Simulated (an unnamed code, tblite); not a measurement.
How well does each level of theory give the lattice constant a of zinc-blende GaAs?

Reference value: 5.64 Å (measured, static lattice: zero-point anharmonic expansion removed; as tabulated in Mejia-Rodriguez and Trickey (2018), arXiv:1807.09216).

Q: Put these levels in order of the lattice constant a that they give for zinc-blende GaAs, smallest first: GFN1-xTB (tblite), PBE (unnamed code), PBE-D3(BJ) (unnamed code), r²SCAN+rVV10 (unnamed code).

A: r²SCAN+rVV10 (5.647 Å), PBE-D3(BJ) (5.676 Å), PBE (5.745 Å), GFN1-xTB (5.794 Å)

Errors against the reference: GFN1-xTB +2.73 %, PBE +1.86 %, PBE-D3(BJ) +0.64 %, r²SCAN+rVV10 +0.12 %.

GFN1-xTB: the method was fitted mainly to molecules. GFN1-xTB: the gap of the solid is closed in this run. GFN1-xTB: the run uses a supercell at the zone centre in place of a k mesh. Cutoffs and k meshes differ between the levels. The unnamed code's density-functional and Hartree–Fock values are scalar-relativistic unless marked +SOC, with PAW data made under PBE.

Differences are worked out from the printed values.
